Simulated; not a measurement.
Rock-salt SrSe: how far can PBE be trusted?

Programs: an electronic-structure code.

### Question
For which of these properties of rock-salt SrSe does PBE miss the measurement, in which direction and by how much: lattice constant a, formation enthalpy?

### Answer
PBE is well off the measurement for the lattice constant a (+0.98 %).  In between, or not called against an uncorrected reference: formation enthalpy (-0.073 eV/atom).

```json
[
 {"property": "lattice constant a (Å)", "PBE": "6.295", "LDA": "6.122", "HSE06": "6.271", "reference": "6.234*", "PBE less reference": "+0.98 %"},
 {"property": "bulk modulus (GPa)", "PBE": "41.2", "LDA": "50.0", "HSE06": "43.8", "reference": "–", "PBE less reference": "–"},
 {"property": "cohesive energy (eV/atom)", "PBE": "4.19", "LDA": "4.83", "HSE06": "4.24", "reference": "–", "PBE less reference": "–"},
 {"property": "band gap (eV), at the measured cell, all with SOC", "PBE": "2.06", "LDA": "1.89", "HSE06": "2.91", "reference": "–", "PBE less reference": "–"},
 {"property": "formation enthalpy (eV/atom)", "PBE": "-2.072", "LDA": "-2.127", "HSE06": "-2.264", "reference": "-1.999*", "PBE less reference": "-0.073 eV/atom"},
 {"property": "direct gap at Γ (eV), at the measured cell, all with SOC", "PBE": "2.88", "LDA": "2.60", "HSE06": "3.82", "reference": "–", "PBE less reference": "–"}
]
```

Where no measured value is used, PBE differs from HSE06 by -5.9 % in the bulk modulus; from HSE06 by -0.05 eV/atom in the cohesive energy; from HSE06 by -0.85 eV in the band gap; from HSE06 by -0.94 eV in the direct gap at Γ.

A star marks values at room or unstated temperature without corrections; heat and zero-point motion as a rule enlarge cells and lower moduli and gaps.

Called well off clearly beyond 0.200 eV/atom for the formation enthalpy (bounds picked here from the quality of each reference); the lattice constant a is called against an uncorrected reference, since a correction would as a rule widen the miss or is far smaller.

The references are measured values: lattice constant a room temperature, formation enthalpy room temperature, unchecked.

Unless a row names a cell, each level is at its own relaxed cell.

Density-functional gaps are differences of (generalised) Kohn–Sham levels.

Caveats: an element that serves as reference relaxed to a cell well above its measured volume (PBE). The program's density-functional and Hartree–Fock values are scalar-relativistic unless marked +SOC, with PAW data made under PBE.

References as tabulated in Lucero et al. (2012), arXiv:1111.4515; the CRC Handbook.
